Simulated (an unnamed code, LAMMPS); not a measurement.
3C-SiC: properties by level of theory

Reference values: lattice constant a 4.346 Å (measured, static lattice: zero-point anharmonic expansion removed, our sources range from 4.341 to 4.348; as tabulated in Mejia-Rodriguez and Trickey (2018), arXiv:1807.09216); bulk modulus 229 GPa (measured, 0 K value with the zero-point phonon effect removed; as tabulated in Mejia-Rodriguez and Trickey (2018), arXiv:1807.09216).

| level (code) | equilibrium lattice constant a (Å) | bulk modulus (GPa) |
|---|---|---|
| Gao–Weber SiC.gw (LAMMPS) | 4.360 | 234 |
| B3LYP (VWN-RPA form) (unnamed code) | 4.375 | 218 |
| r²SCAN0 (unnamed code) | 4.337 | 241 |
| r²SCANh (unnamed code) | 4.348 | 233 |
| Hartree–Fock (unnamed code) | 4.366 | 245 |

Differences from the reference values (errors of the level alone only where the reference is corrected to a static lattice):

```
level                 lattice constant a (%)  bulk modulus (%)
--------------------  ----------------------  ----------------
Gao–Weber SiC.gw                       +0.32              +2.2
B3LYP (VWN-RPA form)                   +0.67              -4.8
r²SCAN0                                -0.21              +5.2
r²SCANh                                +0.05              +1.7
Hartree–Fock                           +0.46              +7.0
```

Nearest: lattice constant a, r²SCANh or r²SCAN0; bulk modulus, r²SCANh or Gao–Weber SiC.gw.

Empirical potentials (Gao–Weber SiC.gw) are fitted to chosen data: where that held the value shown, agreement is built in, and what lay outside the fit can be far off.

The unnamed code's density-functional and Hartree–Fock values are scalar-relativistic unless marked +SOC, with PAW data made under PBE.

Differences are worked out from the printed values.

Static lattice: no zero-point or thermal effects.

The unnamed code is a program for electronic structure.
